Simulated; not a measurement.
# C3H7FO: one molecule under many settings, part 2 of 2

Gaussian basis; the settings change from run to run.

## (8) PBEsol/def2-mTZVP

Options: atoms shaken by 0.15 Å, D3(BJ) dispersion, high accuracy.

in.yaml reads:

```yaml
crystal:
  periodic: [false, false, false]
  atoms:
    - {symbol: C, position_ang: [-0.810727, 1.412798, 0.624849]}
    - {symbol: O, position_ang: [0.134343, 0.626546, 1.218829]}
    - {symbol: C, position_ang: [1.096218, -0.226334, 0.303168]}
    - {symbol: C, position_ang: [0.528181, -1.339283, -0.800033]}
    - {symbol: F, position_ang: [-0.729062, -0.624339, -1.616632]}
    - {symbol: H, position_ang: [-1.421460, 1.490236, 1.733820]}
    - {symbol: H, position_ang: [-0.726262, 2.292312, 0.593111]}
    - {symbol: H, position_ang: [-1.486258, 0.486868, 0.060670]}
    - {symbol: H, position_ang: [1.272720, 0.805549, -0.467994]}
    - {symbol: H, position_ang: [1.781431, -0.658201, 0.728261]}
    - {symbol: H, position_ang: [-0.406825, -2.091845, -0.183715]}
    - {symbol: H, position_ang: [1.346436, -1.558790, -1.826224]}
basis:
  gaussian: {orbitals: def2-mTZVP}
hamiltonian: {xc: {name: PBEsol}, dispersion: d3bj}
accuracy: high
output: {forces: true}
```

Launch:

```
$ dft run in.yaml --threads 4 --pin off --events-out ev --progress --plain --max-ram 10444MiB
```

The program printed, shortened:

```text
Functional definition: PBEsol
  name "PBEsol"
  cite "Perdew et al., Phys. Rev. Lett. 100, 136406 (2008) doi:10.1103/PhysRevLett.100.136406"
  cite "Perdew, Burke & Ernzerhof, Phys. Rev. Lett. 77, 3865 (1996) doi:10.1103/PhysRevLett.77.3865"
  parent pbesol
[...]
2622 factors; integrals over basis functions are off by at most 8.3e-9 eV
[...]
mean field -7945.30531698 eV, -291.9845848776 hartree, gradient 5.7e-8 eV, S^2 0.000000; 0 other end points of the search recorded, 0 dependent functions left out
[...]
reference -7945.30532103 eV, -291.9845850266 hartree; 21, 21 occupied and 100, 100 virtual orbitals, 2622 factors
Total energy: -7945.37640674 eV, -291.9871973783 hartree
Atom 0 at    -0.810727     1.412798     0.624849 Å, force    -6.587457   -16.508945     3.941717 eV/Å
Atom 1 at     0.134343     0.626546     1.218829 Å, force     4.746296    -3.899076     0.358027 eV/Å
Atom 2 at     1.096218    -0.226334     0.303168 Å, force   -10.278863     8.693075    -9.346925 eV/Å
Atom 3 at     0.528181    -1.339283    -0.800033 Å, force    -3.912204     1.533655    -0.088088 eV/Å
Atom 4 at    -0.729062    -0.624339    -1.616632 Å, force     2.726890    -0.955004     1.259329 eV/Å
Atom 5 at    -1.421460     1.490236     1.733820 Å, force     0.127474    -0.015070    -2.409892 eV/Å
Atom 6 at    -0.726262     2.292312     0.593111 Å, force     2.180606    13.241459    -2.626561 eV/Å
Atom 7 at    -1.486258     0.486868     0.060670 Å, force     1.054268     3.879309     0.293942 eV/Å
Atom 8 at     1.272720     0.805549    -0.467994 Å, force     0.843157    -3.144202     1.640634 eV/Å
Atom 9 at     1.781431    -0.658201     0.728261 Å, force     7.910858    -4.012272     5.504733 eV/Å
Atom 10 at    -0.406825    -2.091845    -0.183715 Å, force     3.537818     1.151462    -1.963740 eV/Å
Atom 11 at     1.346436    -1.558790    -1.826224 Å, force    -2.348843     0.035609     3.436824 eV/Å
Dipole moment:     0.402581    -0.196730     0.055256 e Å
```

It took 3.2 s on 4 threads of Arm Neoverse V2, shared host; peak memory 0.38 GiB.

Largest force 18.207 eV/Å, dipole 2.17 D.

## (9) B97M-V/aug-cc-pVDZ

Set apart from the defaults: unrestricted orbitals, a point charge of -1.00 e beside it.

in.yaml reads:

```yaml
crystal:
  periodic: [false, false, false]
  atoms:
    - {symbol: C, position_ang: [-0.933752, 1.106399, 0.839496]}
    - {symbol: O, position_ang: [0.040190, 0.141833, 1.160064]}
    - {symbol: C, position_ang: [0.897774, -0.193079, 0.105218]}
    - {symbol: C, position_ang: [0.318246, -1.162306, -0.892572]}
    - {symbol: F, position_ang: [-0.607779, -0.546390, -1.720340]}
    - {symbol: H, position_ang: [-1.426006, 1.381525, 1.772615]}
    - {symbol: H, position_ang: [-0.472356, 2.002953, 0.403909]}
    - {symbol: H, position_ang: [-1.680923, 0.725199, 0.136569]}
    - {symbol: H, position_ang: [1.242669, 0.708489, -0.423452]}
    - {symbol: H, position_ang: [1.772436, -0.671631, 0.558149]}
    - {symbol: H, position_ang: [-0.188117, -1.984028, -0.377694]}
    - {symbol: H, position_ang: [1.114617, -1.564266, -1.527963]}
basis:
  gaussian: {orbitals: aug-cc-pVDZ, point_charges: [{charge: -1.00, position_ang: [6.526, 0.081, 0.598]}]}
magnetization: {spin_polarized: true, initial_magnetization: 0}
hamiltonian: {xc: {name: B97M-V}}
output: {forces: true}
```

Same command.

The program printed, shortened:

```text
Functional definition: B97M-V
  name "B97M-V"
  cite "Mardirossian & Head-Gordon, J. Chem. Phys. 142, 074111 (2015) doi:10.1063/1.4907719"
  cite "Becke, J. Chem. Phys. 107, 8554 (1997) doi:10.1063/1.475007"
  cite "Vydrov & Van Voorhis, J. Chem. Phys. 133, 244103 (2010) doi:10.1063/1.3521275"
  # Of w^i u^j: cxij and so on, Table III.
[...]
  gx(w, u) = cx00 + cx01*u + cx02*u^2 + (cx10 + cx11*u)*w
  gss(w, u) = css00 + css02*u^2 + css10*w + (css32*w^3 + css42*w^4)*u^2
  gos(w, u) = cos00 + cos01*u + cos03*u^3 + cos10*w + cos32*w^3*u^2
[...]
      + integral(e_c_pw_mod_opposite_spin*gos(b97_w_opposite, b97_u_opposite)) + vv10(b, c)
1509 factors; their error is unknown
[...]
mean field -7988.05180474 eV, -293.5554893281 hartree, gradient 2.6e-5 eV, S^2 0.000000; 0 other end points of the search recorded, 0 dependent functions left out
[...]
Atom 2 at     0.897774    -0.193079     0.105218 Å, force     0.321969    -0.162112    -0.430569 eV/Å
Atom 3 at     0.318246    -1.162306    -0.892572 Å, force     0.573573    -0.195203     0.517141 eV/Å
Atom 4 at    -0.607779    -0.546390    -1.720340 Å, force    -0.538233     0.301381    -0.414636 eV/Å
Atom 5 at    -1.426006     1.381525     1.772615 Å, force    -0.012031     0.003946     0.057271 eV/Å
Atom 6 at    -0.472356     2.002953     0.403909 Å, force     0.035387     0.039460    -0.029093 eV/Å
Atom 7 at    -1.680923     0.725199     0.136569 Å, force    -0.064466    -0.027067    -0.070525 eV/Å
Atom 8 at     1.242669     0.708489    -0.423452 Å, force     0.038319     0.011198     0.021500 eV/Å
Atom 9 at     1.772436    -0.671631     0.558149 Å, force     0.018909     0.062805    -0.005699 eV/Å
Atom 10 at    -0.188117    -1.984028    -0.377694 Å, force    -0.068338    -0.048296     0.003784 eV/Å
Atom 11 at     1.114617    -1.564266    -1.527963 Å, force     0.017508     0.013216    -0.006951 eV/Å
Dipole moment:     0.368566    -0.040507     0.012339 e Å
```

It took 11 s on 4 threads of Arm Neoverse V2, shared host; peak memory 0.47 GiB.

Largest force 0.797 eV/Å, dipole 1.78 D, ⟨S²⟩ 0.000.

## (10) PBE-QIDH/x2c-TZVPPall

in.yaml: that of step 9 with these lines changed.

```diff
@@ -16,5 +16,4 @@
 basis:
-  gaussian: {orbitals: aug-cc-pVDZ, point_charges: [{charge: -1.00, position_ang: [6.526, 0.081, 0.598]}]}
-magnetization: {spin_polarized: true, initial_magnetization: 0}
-hamiltonian: {xc: {name: B97M-V}}
+  gaussian: {orbitals: x2c-TZVPPall}
+hamiltonian: {xc: {name: PBE-QIDH}}
 output: {forces: true}
```

Launched as before.

The program printed, shortened:

```text
Functional definition: PBE-QIDH
  name "PBE-QIDH"
  cite "Brémond, Sancho-García, Pérez-Jiménez & Adamo, J. Chem. Phys. 141, 031101 (2014) doi:10.1063/1.4890314"
  cite "Perdew, Burke & Ernzerhof, Phys. Rev. Lett. 77, 3865 (1996) doi:10.1103/PhysRevLett.77.3865"
[...]
1523 factors; integrals over basis functions are off by at most 7.9e-4 eV
[...]
mean field -7976.87374705 eV, -293.1447032849 hartree, gradient 5.7e-6 eV, S^2 0.000000; 0 other end points of the search recorded, 0 dependent functions left out
5 core orbitals not correlated: weight in the atoms' cores, before any rotation towards them, 1.000 or more for the frozen orbitals, at most 0.000 for the correlated occupied ones
reference -7976.87375886 eV, -293.1447037191 hartree; 16, 16 occupied and 232, 232 virtual orbitals, 1523 factors
second order -30.57009756 eV of doubles, -0.00000000 eV of singles
[...]
Atom 2 at     0.897774    -0.193079     0.105218 Å, force     0.056951     0.077600    -0.011829 eV/Å
Atom 3 at     0.318246    -1.162306    -0.892572 Å, force    -0.067394    -0.063530    -0.058225 eV/Å
Atom 4 at    -0.607779    -0.546390    -1.720340 Å, force     0.203333    -0.111564     0.195569 eV/Å
Atom 5 at    -1.426006     1.381525     1.772615 Å, force     0.106070    -0.063431    -0.181247 eV/Å
Atom 6 at    -0.472356     2.002953     0.403909 Å, force    -0.073799    -0.191596     0.088513 eV/Å
Atom 7 at    -1.680923     0.725199     0.136569 Å, force     0.166884     0.056303     0.138835 eV/Å
Atom 8 at     1.242669     0.708489    -0.423452 Å, force    -0.089632    -0.171279     0.107720 eV/Å
Atom 9 at     1.772436    -0.671631     0.558149 Å, force    -0.184211     0.085233    -0.087322 eV/Å
Atom 10 at    -0.188117    -1.984028    -0.377694 Å, force     0.099569     0.187391    -0.110970 eV/Å
Atom 11 at     1.114617    -1.564266    -1.527963 Å, force    -0.174609     0.101072     0.130432 eV/Å
Dipole moment:     0.214719    -0.029423    -0.011933 e Å
```

Wall time 11 s (4 threads of Arm Neoverse V2, shared host); peak memory 0.86 GiB.

Largest force 0.303 eV/Å, dipole 1.04 D.

## (11) All runs side by side

```
                level  charge  multiplicity               geometry  functions  energy (eV)   time
     HSE06/cc-pVTZ-DK       0             1                relaxed        248    -7987.368  3.2 s
        B2PLYP/6-31G*       0             1                relaxed         89    -7980.160  3.9 s
      PBE-QIDH/STO-3G       0             1                relaxed         32    -7866.923    1 s
       wB97X/def2-SVP       0             1                relaxed        105    -7980.506    2 s
      PBE0/cc-pVTZ-DK       0             1                relaxed        248    -7987.774  1.4 s
   SVWN5/ANO-RCC-VTZP       0             1                relaxed        248    -7935.037  2.1 s
    PBEsol/def2-mTZVP       0             1                 shaken        121    -7945.376  3.2 s
   B97M-V/aug-cc-pVDZ       0             1  relaxed, point charge        178    -7988.052   11 s
PBE-QIDH/x2c-TZVPPall       0             1                relaxed        253    -7987.064   11 s
```

## (12) Outcome

This closing draws on all 2 parts.

| quantity | value |
| --- | --- |
| runs | 9 |
| quickest | PBE-QIDH/STO-3G, 1 s |
| slowest | B97M-V/aug-cc-pVDZ, 11 s |
| spread of total energies, same state and geometry | 120.9 eV |
| dipole, same state and geometry | 0.72 to 1.04 D |

**Reading.** B97M-V/aug-cc-pVDZ took 11 times as long as PBE-QIDH/STO-3G. The jobs differ in tasks and options as well as level. The totals spread over 121 eV; they can't be compared across methods or bases. At the PBE0-D4/def2-TZVP geometry and in the same state, runs without warnings or point charges leave forces up to 2.99 eV/Å (PBE-QIDH/STO-3G), against 18.2 eV/Å where the atoms were moved. At that geometry and state the dipole changes by 46 % between the lowest and highest value.
